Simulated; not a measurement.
With the unnamed program at the PBEsol level (PAW), BaTiO3 in the cubic perovskite structure (Pm-3m) relaxes to a = 3.970 Å. Ba has 12 nearest neighbours from 2.81 Å (cuboctahedral); Ti has 6 nearest neighbours from 1.99 Å (octahedral). Against the elements it lies at -3.18 eV/atom, with no fitted shifts.

It is gapped at this level: 1.82 eV (indirect). The valence maximum lies at R and the conduction minimum at Γ. HSE06 on the same cell gives 3.26 eV. Gap from PBEsol with spin–orbit coupling: 1.80 eV.

The bulk modulus is 180 GPa. The relaxed-ion elastic constants in GPa are C11 = 319, C12 = 111, C44 = 126. The elastic constants imply a Debye temperature near 617 K. Perturbation theory gives ε∞ = 6.73. Born charges are Ba +2.78, Ti +7.34, O -3.37 e.

Measured, for comparison: gap (eV) 3.20 [temperature not stated; as given in Yu-ichiro Matsushita, Kazuma Nakamura, Atsushi Oshiyama, Physical Review B (2011), arXiv:1104.2769] against 1.82 (1.80 with spin–orbit coupling); HSE06 3.26; a (Å) 4.001 [high temperature; as given in Yubo Zhang, Jianwei Sun, John P. Perdew et al., Physical review. B. (2017), arXiv:1702.04817] against 3.970; B₀ (GPa) 162 [temperature not stated; as given in Yu-ichiro Matsushita, Kazuma Nakamura, Atsushi Oshiyama, Physical Review B (2011), arXiv:1104.2769] against 180. The calculation is for a static lattice.

This is a known high-temperature phase of the composition, computed here at zero pressure and temperature. The PBEsol relaxation kept the symmetry of its start; whether a distortion lowers the energy is not shown. No spin polarisation was allowed. The references are the lowest solids computed at this level, not always the standard phases (solids in place of the gases). Spin–orbit coupling is left out wherever it is not named.

Potentials: the earlier of the program's two PAW sets. The files were generated under PBE; for other functionals the program regenerates the frozen cores, and for LDA and PBEsol the local potential too.
